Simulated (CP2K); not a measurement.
# S2O (Disulfur monoxide): PBE/TZV2P-MOLOPT-PBE-GTH (core potential)

What is the vertical ionisation energy of S2O (Disulfur monoxide) at PBE/TZV2P-MOLOPT-PBE-GTH (core potential)? 

Program for the calculation: CP2K 2026.2.

5 further runs of the same task are left out: 4 that didn't finish, 1 set aside as unsound or not needed.

**The experiment to reproduce.**

NIST CCCBDB quotes, for the gas: dipole moment 1.47 D.

The results are compared with them further down.

### 1 Starting point

S2O has 3 atoms, charge 0, and is taken as a singlet. As SMILES, `O=S=S`. The shape is that of a PBE0-D4/def2-TZVP optimisation.

Bond lengths: O1–S2 1.453 Å, S2–S3 1.880 Å. Angles: O1–S2–S3 117.8°.

### 2 The energy at PBE/TZV2P-MOLOPT-PBE-GTH (core potential)

The input, molecule.xyz:

```xyz
3

O      0.451630     1.204020     0.493170
S      0.529120    -0.205510     0.148940
S     -0.980740    -0.998510    -0.642110
```

The input, job.inp:

```
&GLOBAL
    PROJECT_NAME job
    RUN_TYPE ENERGY
    PRINT_LEVEL MEDIUM
&END

&FORCE_EVAL
    METHOD QS
    &DFT
        BASIS_SET_FILE_NAME BASIS_MOLOPT_UZH
        POTENTIAL_FILE_NAME POTENTIAL_UZH
        &QS
            METHOD GPW
            EPS_DEFAULT 1.0E-10
        &END
        &MGRID
            CUTOFF 400
            REL_CUTOFF 50
            NGRIDS 4
        &END
        &POISSON
            PERIODIC NONE
            POISSON_SOLVER MULTIPOLE
        &END
        &SCF
            SCF_GUESS ATOMIC
            EPS_SCF 1.0E-06
            MAX_SCF 40
            &OT
                MINIMIZER DIIS
                PRECONDITIONER FULL_ALL
            &END
            &OUTER_SCF
                EPS_SCF 1.0E-06
                MAX_SCF 8
            &END
        &END
        &XC
            &XC_FUNCTIONAL PBE
            &END
        &END
        &PRINT
            &MOMENTS
                PERIODIC F
                REFERENCE COM
                MAX_MOMENT 1
            &END
            &MO_CUBES
                NLUMO 3
                NHOMO -1
                WRITE_CUBE F
            &END
            &HIRSHFELD OFF
            &END
        &END
    &END
    &SUBSYS
        &CELL
            ABC 8.5 9.2 8.1
            PERIODIC NONE
        &END
        &TOPOLOGY
            COORD_FILE_NAME molecule.xyz
            COORD_FILE_FORMAT XYZ
            &CENTER_COORDINATES
            &END
        &END
        &KIND O
            BASIS_SET TZV2P-MOLOPT-PBE-GTH-q6
            POTENTIAL GTH-PBE-q6
        &END
        &KIND S
            BASIS_SET TZV2P-MOLOPT-PBE-GTH-q6
            POTENTIAL GTH-PBE-q6
        &END
    &END
&END
```

The run is started by

```console
$ OMP_NUM_THREADS=1 cp2k.psmp -i job.inp > job.out 2>&1
```

Standard output:

```text
CP2K| version string:                                       CP2K version 2026.2
[...]
 GLOBAL| Method name                                                        CP2K
[...]
 GLOBAL| Run type                                                         ENERGY
[...]
 DFT| Spin restricted Kohn-Sham (RKS) calculation                            RKS
 DFT| Multiplicity                                                             1
[...]
 DFT| Charge                                                                   0
[...]
 FUNCTIONAL| PBE:
 QS| Method:                                                                 GPW
[...]
 QS| Density cutoff [a.u.]:                                                200.0
[...]
 QS| Relative density cutoff [a.u.]:                                        25.0
[...]
                             - Atoms:                                          3
[...]
                             - Spherical basis functions:                     87
[...]
 Number of electrons:                                                         18
[...]
     1 OT DIIS     0.15E+00    0.6     0.15264660       -35.0781538714 -3.51E+01
[...]
    29 OT DIIS     0.15E+00    0.7     0.00000091       -36.4181571571 -6.39E-11
  *** SCF run converged in    29 steps ***
[...]
  Overlap energy of the core charge distribution:               0.00000023417805
  Self energy of the core charge distribution:                -89.88753794642263
  Core Hamiltonian energy:                                     22.64133708490824
  Hartree energy:                                              38.79314250144362
  Exchange-correlation energy:                                 -7.96509903117727
  Total energy:                                               -36.41815715706998
[...]
                     Mulliken Population Analysis
 #  Atom  Element  Kind  Atomic population                           Net charge
       1     O        1          6.263722                             -0.263722
       2     S        2          5.655859                              0.344141
       3     S        2          6.080419                             -0.080419
 # Total charge                             18.000000                  0.000000
[...]
  Dipole moment [Debye]
    X=  0.3258609E+00 Y= -0.1337643E+01 Z= -0.2303002E+00  Total=      1.3958912
[...]
 WARNING : did not converge in ot_eigensolver
 number of iterations          299  exceeded maximum
 current gradient / target gradient   3.7528749672823848E-004  /    1.0000000000000001E-005
[...]
 HOMO - LUMO gap [eV] :    2.210163
 ENERGY| Total FORCE_EVAL ( QS ) energy [hartree]            -36.418157157069984
[...]
```

Wall time 21 s (1 thread of Arm Neoverse V2, shared host); peak memory 0.58 GiB.

### 3 The doublet cation at the same level

molecule.xyz is that of step 2.

The input, gas.inp:

```
&GLOBAL
 PROJECT gas
 RUN_TYPE ENERGY
 PRINT_LEVEL MEDIUM
&END

&FORCE_EVAL
 METHOD QUICKSTEP
 &DFT
  BASIS_SET_FILE_NAME BASIS_MOLOPT_UZH
  POTENTIAL_FILE_NAME POTENTIAL_UZH
  CHARGE 1
  MULTIPLICITY 2
  UNRESTRICTED_KOHN_SHAM T
  &QS
   METHOD GPW
   EPS_DEFAULT 1.0E-10
  &END
  &MGRID
   CUTOFF 400
   REL_CUTOFF 50
   NGRIDS 4
  &END
  &POISSON
   PERIODIC NONE
   POISSON_SOLVER MULTIPOLE
  &END
  &SCF
   SCF_GUESS ATOMIC
   EPS_SCF 1.0E-06
   MAX_SCF 30
   &OT ON
    MINIMIZER DIIS
    PRECONDITIONER FULL_ALL
   &END
   &OUTER_SCF
    EPS_SCF 1.0E-06
    MAX_SCF 10
   &END
  &END
  &XC
   &XC_FUNCTIONAL PBE
   &END
  &END
  &PRINT
   &MOMENTS
    PERIODIC F
    REFERENCE COM
    MAX_MOMENT 1
   &END
   &MO_CUBES
    NLUMO 3
    NHOMO -1
    WRITE_CUBE F
   &END
   &HIRSHFELD OFF
   &END
  &END
 &END
 &SUBSYS
  &CELL
   ABC [angstrom] 8.5 9.2 8.1
   PERIODIC NONE
  &END
  &TOPOLOGY
   COORD_FILE_NAME molecule.xyz
   COORD_FILE_FORMAT XYZ
   &CENTER_COORDINATES
   &END
  &END
  &KIND O
   BASIS_SET TZV2P-MOLOPT-PBE-GTH-q6
   POTENTIAL GTH-PBE-q6
  &END
  &KIND S
   BASIS_SET TZV2P-MOLOPT-PBE-GTH-q6
   POTENTIAL GTH-PBE-q6
  &END
 &END
&END
```

The run is started by

```console
$ OMP_NUM_THREADS=1 cp2k.psmp -i gas.inp -o gas.out
```

Standard output, cut to the lines that bear on the results:

```text
CP2K| version string:                                       CP2K version 2026.2
[...]
 GLOBAL| Method name                                                        CP2K
[...]
 GLOBAL| Run type                                                         ENERGY
[...]
 DFT| Spin unrestricted (spin-polarized) Kohn-Sham calculation               UKS
 DFT| Multiplicity                                                             2
[...]
 DFT| Charge                                                                   1
[...]
 FUNCTIONAL| PBE:
 QS| Method:                                                                 GPW
[...]
 QS| Density cutoff [a.u.]:                                                200.0
[...]
 QS| Relative density cutoff [a.u.]:                                        25.0
[...]
                             - Atoms:                                          3
[...]
                             - Spherical basis functions:                     87
[...]
 Number of electrons:                                                          9
[...]
     1 OT DIIS     0.15E+00    1.0     0.08443200       -34.6664084840 -3.47E+01
[...]
    12 OT DIIS     0.15E+00    1.1     0.00000059       -36.0365838251 -1.08E-09
  *** SCF run converged in    12 steps ***
[...]
  Overlap energy of the core charge distribution:               0.00000023417805
  Self energy of the core charge distribution:                -89.88753794642263
  Core Hamiltonian energy:                                     22.27626332174264
  Hartree energy:                                              39.21445474915851
  Exchange-correlation energy:                                 -7.63976418371361
  Total energy:                                               -36.03658382505705
[...]
                     Mulliken Population Analysis
 #  Atom  Element  Kind  Atomic population (alpha,beta) Net charge  Spin moment
       1     O        1         3.104635     3.022705    -0.127340     0.081930
       2     S        2         2.726283     2.612713     0.661004     0.113570
       3     S        2         3.169082     2.364582     0.466336     0.804500
 # Total charge and spin        9.000000     8.000000     1.000000     1.000000
[...]
  Dipole moment [Debye]
    X= -0.6232313E+00 Y= -0.2053605E+01 Z= -0.7851054E+00  Total=      2.2851918
[...]
 HOMO - LUMO gap [eV] :    0.711191
 ENERGY| Total FORCE_EVAL ( QS ) energy [hartree]            -36.036583825057050
[...]
```

Wall time 49 s (1 thread of Arm Neoverse V2, shared host); peak memory 0.72 GiB.

### 4 Summary of results

Level: PBE/TZV2P-MOLOPT-PBE-GTH (core potential).

| quantity | value |
| --- | --- |
| singlet S2O: total energy | -36.41816 Eh |
| singlet S2O: dipole moment | 1.40 D |
| singlet S2O: HOMO energy | -6.84 eV |
| singlet S2O: LUMO energy | -4.62 eV |
| singlet S2O: HOMO–LUMO gap | 2.21 eV |
| doublet cation: total energy | -36.03658 Eh |
| doublet cation: HOMO energy (highest over α and β) | -14.58 eV |
| doublet cation: LUMO energy (lowest over α and β) | -13.87 eV |
| doublet cation: ⟨S²⟩ | 0.758 |
| vertical ionisation energy (to the doublet cation) | 10.383 eV |

**Reading.** Removing an electron at fixed nuclei costs 10.38 eV (1002 kJ/mol). The negative HOMO energy of the first species, 6.84 eV, lies 3.55 eV below that difference. At PBE/TZV2P-MOLOPT-PBE-GTH: Experiment gives 1.47 D for the dipole moment (NIST CCCBDB), so the computed value is 0.07 D (5 %) too low.
